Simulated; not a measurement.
Ba:
```
CELL_PARAMETERS angstrom
     -2.37562     2.37562     2.37562
      2.37562    -2.37562     2.37562
      2.37562     2.37562    -2.37562
ATOMIC_POSITIONS crystal
  Ba 0.00000 0.00000 0.00000
```

Relaxed with DFT-LDA with PAW potentials. Indices refer to the conventional cell of Im-3m, a = b = c = 4.751 Å, α = β = γ = 90.00°.

### Question
Simulate the powder diffraction pattern (Cu Kα1, λ = 1.54056 Å; lines above 1 %) up to 2θ = 90°.

### Answer
Simulated powder pattern, Cu Kα1, λ = 1.54056 Å (kinematic, ideal powder, no thermal factors, no anomalous dispersion; the 30 strongest lines at most, above 1 %, up to 2θ = 90°):

| 2θ (°) | d (Å) | I/Imax (%) | hkl |
|---|---|---|---|
| 26.51 | 3.360 | 100 | (110) |
| 37.84 | 2.376 | 19 | (200) |
| 46.80 | 1.940 | 42 | (211) |
| 54.59 | 1.680 | 13 | (220) |
| 61.68 | 1.502 | 18 | (310) |
| 68.33 | 1.372 | 4.5 | (222) |
| 74.69 | 1.270 | 21 | (321) |
| 80.86 | 1.188 | 2.2 | (400) |
| 86.92 | 1.120 | 11 | (411)+(330) |

Symmetry was held in the LDA relaxation. The volume lies 14 % below the measured one (static lattice; 0 K; as given in Gábor I. Csonka, John P. Perdew, Adrienn Ruzsinszky et al., Physical Review B (2009), arXiv:0903.4037). Scalar-relativistic: spin–orbit coupling is off unless named, which matters more the heavier the elements.

Potentials: the later of the program's two PAW sets.
